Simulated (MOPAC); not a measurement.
Job for MOPAC: PM3 on CH6Si (SMILES C[SiH3]), a point of a bond scan (R = 2.251 Å).

```
PM3 1SCF PRECISE CHARGE=0 THREADS=1
CH6Si

C     -1.23648686 1    -0.11630014 1     0.01880170 1
Si     1.00472420 1     0.09450126 1    -0.01527758 1
H     -1.68363263 1     0.59555750 1     0.71505463 1
H     -1.52801724 1    -1.12125862 1     0.32947400 1
H     -1.65959714 1     0.06752666 1    -0.97045772 1
H      1.39438519 1     1.46191828 1    -0.43810015 1
H      1.60623145 1    -0.87526111 1    -0.96300850 1
H      1.57351085 1    -0.15642885 1     1.33155566 1
```

Output:

```
*******************************************************************************
 **                                                                           **
 **                              MOPAC v23.2.5                                **
 **                                                                           **
 *******************************************************************************
 ** MOPAC's Digital Object Identifier: https://doi.org/10.5281/zenodo.6511958 **
 **                                                                           **
 ** Please cite the open-source release paper for use of this MOPAC version:  **
 ** J. E. Moussa and J. J. P. Stewart (2026)                                  **
 ** MOPAC: An open-source semiempirical molecular orbital program             **
 ** J. Open Source Softw., 11(119), 8025, https://doi.org/10.21105/joss.08025 **
 *******************************************************************************

                              PM3 CALCULATION RESULTS

 *******************************************************************************
 *  PM3        - The PM3 Hamiltonian to be used
 *
 *
 *
 *                 CHARGE ON SYSTEM = 0
 *
 *
 *
 *  PRECISE    - TIGHTER CRITERIA TO BE USED
 *  1SCF       - DO 1 SCF AND THEN STOP
 *  THREADS=1  - MULTI-THREADING NOT USED
 *  T=         - A TIME OF 172800.0 SECONDS REQUESTED
 *  DUMP=N     - RESTART FILE WRITTEN EVERY 7200.0 SECONDS REQUESTED
 *******************************************************************************
PM3 1SCF PRECISE CHARGE=0 THREADS=1
 CH6Si

   ATOM   CHEMICAL          X               Y               Z
  NUMBER   SYMBOL      (ANGSTROMS)     (ANGSTROMS)     (ANGSTROMS)

     1       C         -1.23648686  *  -0.11630014  *   0.01880170  *
     2      Si          1.00472420  *   0.09450126  *  -0.01527758  *
     3       H         -1.68363263  *   0.59555750  *   0.71505463  *
     4       H         -1.52801724  *  -1.12125862  *   0.32947400  *
     5       H         -1.65959714  *   0.06752666  *  -0.97045772  *
     6       H          1.39438519  *   1.46191828  *  -0.43810015  *
     7       H          1.60623145  *  -0.87526111  *  -0.96300850  *
     8       H          1.57351085  *  -0.15642885  *   1.33155566  *



          CARTESIAN COORDINATES

    NO.       ATOM           X           Y           Z

     1         C         -1.2365     -0.1163      0.0188
     2        Si          1.0047      0.0945     -0.0153
     3         H         -1.6836      0.5956      0.7151
     4         H         -1.5280     -1.1213      0.3295
     5         H         -1.6596      0.0675     -0.9705
     6         H          1.3944      1.4619     -0.4381
     7         H          1.6062     -0.8753     -0.9630
     8         H          1.5735     -0.1564      1.3316

  H: (PM3): J. J. P. STEWART, J. COMP. CHEM. 10, 209 (1989).
  C: (PM3): J. J. P. STEWART, J. COMP. CHEM. 10, 209 (1989).
 Si: (PM3): J. J. P. STEWART, J. COMP. CHEM. 10, 209 (1989).

           Empirical Formula: C H6 Si  =     8 atoms



      MOLECULAR POINT GROUP   :   C3v


      RHF CALCULATION, NO. OF DOUBLY OCCUPIED LEVELS = 7


 -------------------------------------------------------------------------------
 PM3 1SCF PRECISE CHARGE=0 THREADS=1
 CH6Si



     1SCF WAS SPECIFIED, SO BFGS WAS NOT USED
     SCF FIELD WAS ACHIEVED


                              PM3 CALCULATION
                                                       MOPAC v23.2.5 Linux




          FINAL HEAT OF FORMATION =         13.11967 KCAL/MOL =      54.89270 KJ/MOL


          COSMO AREA              =        100.82 SQUARE ANGSTROMS
          COSMO VOLUME            =         87.22 CUBIC ANGSTROMS

          IONIZATION POTENTIAL    =         10.469779 EV
          HOMO LUMO ENERGIES (EV) =        -10.470  0.256
          NO. OF FILLED LEVELS    =          7
          MOLECULAR WEIGHT        =         46.1439         POINT GROUP:  C3v

          MOLECULAR DIMENSIONS (Angstroms)

            Atom       Atom       Distance
            H     8    H     5     3.97522
            H     4    H     6     3.55102
            H     3    H     7     3.37597


          SCF CALCULATIONS        =          1





   ATOM   CHEMICAL          X               Y               Z
  NUMBER   SYMBOL      (ANGSTROMS)     (ANGSTROMS)     (ANGSTROMS)

     1       C         -1.23648686  *  -0.11630014  *   0.01880170  *
     2      Si          1.00472420  *   0.09450126  *  -0.01527758  *
     3       H         -1.68363263  *   0.59555750  *   0.71505463  *
     4       H         -1.52801724  *  -1.12125862  *   0.32947400  *
     5       H         -1.65959714  *   0.06752666  *  -0.97045772  *
     6       H          1.39438519  *   1.46191828  *  -0.43810015  *
     7       H          1.60623145  *  -0.87526111  *  -0.96300850  *
     8       H          1.57351085  *  -0.15642885  *   1.33155566  *

                             CARTESIAN COORDINATES

   1    C       -1.236486860    -0.116300140     0.018801700
   2   Si        1.004724200     0.094501260    -0.015277580
   3    H       -1.683632630     0.595557500     0.715054630
   4    H       -1.528017240    -1.121258620     0.329474000
   5    H       -1.659597140     0.067526660    -0.970457720
   6    H        1.394385190     1.461918280    -0.438100150
   7    H        1.606231450    -0.875261110    -0.963008500
   8    H        1.573510850    -0.156428850     1.331555660


           Empirical Formula: C H6 Si  =     8 atoms



      MOLECULAR POINT GROUP   :   C3v


                  EIGENVALUES
 -28.12468 -15.84003 -13.69169 -13.69169 -11.48985 -11.48985 -10.46978   0.25615
   1.55039   2.20544   2.20544   4.49623   4.70650   4.70650


              NET ATOMIC CHARGES AND DIPOLE CONTRIBUTIONS

  ATOM NO.   TYPE          CHARGE      No. of ELECS.   s-Pop       p-Pop
    1          C          -0.171310        4.1713     1.17779     2.99352
    2         Si           0.417675        3.5823     1.00384     2.57849
    3          H           0.036449        0.9636     0.96355
    4          H           0.036449        0.9636     0.96355
    5          H           0.036449        0.9636     0.96355
    6          H          -0.118570        1.1186     1.11857
    7          H          -0.118570        1.1186     1.11857
    8          H          -0.118570        1.1186     1.11857
 DIPOLE           X         Y         Z       TOTAL
 POINT-CHG.    -0.425    -0.040     0.006     0.427
 HYBRID         0.157     0.015    -0.002     0.157
 SUM           -0.268    -0.025     0.004     0.269


          ATOMIC ORBITAL ELECTRON POPULATIONS

     Atom    s        px        py        pz
    1  C   1.17779   0.98232   1.00550   1.00570
    2 Si   1.00384   0.83533   0.87142   0.87174
    3  H   0.96355
    4  H   0.96355
    5  H   0.96355
    6  H   1.11857
    7  H   1.11857
    8  H   1.11857

 **********************
 *                    *
 * JOB ENDED NORMALLY *
 *                    *
 **********************




 == MOPAC DONE ==
```

The run finished.

Cost: about 0.020 core-seconds (a rough figure).
